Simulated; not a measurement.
In DFT-LDA with PAW potentials, BaTiO₃ in the tetragonal phase (P4mm; Ti on 1b, Ba on 1a, O on 1b, O on 2c) relaxes to a = 3.926 Å, c = 3.974 Å. Ba has 12 nearest neighbours from 2.75 Å (cuboctahedral). Its formation energy from the elements is -3.33 eV/atom, with no fitted shifts.

It is gapped at this level: 1.85 eV (indirect). The valence maximum lies at A and the conduction minimum at Γ. The electron mass is 0.38, 0.38, 7.1 mₑ (principal values). The hole mass is 0.78, 0.78, 20 mₑ (principal values).

The bulk modulus is 149 GPa. Perturbation theory gives ε∞ = 6.55 (xx = yy), 6.03 (zz). Born charges are Ti +6.84, Ba +2.79, O -3.29 to -3.06 e. The phonon dispersion is unstable, down to 101i cm⁻¹. Without the LO–TO term the highest mode at Γ lies at 509 cm⁻¹.

Measured, for comparison: gap (eV) 3.26 [optical gap; temperature not stated; as given in Jiangang He, Cesare Franchini, Journal of Physics Condensed Matter (2017), arXiv:1706.08159] against 1.85 (no spin–orbit coupling). The calculation is for a static lattice.

The LDA relaxation kept the symmetry of its start. The run is not spin-polarised. The references are the lowest solids computed at this level, not always the standard phases (solids in place of the gases). Spin–orbit coupling is left out wherever it is not named.

Potentials: the later of the program's two PAW sets.
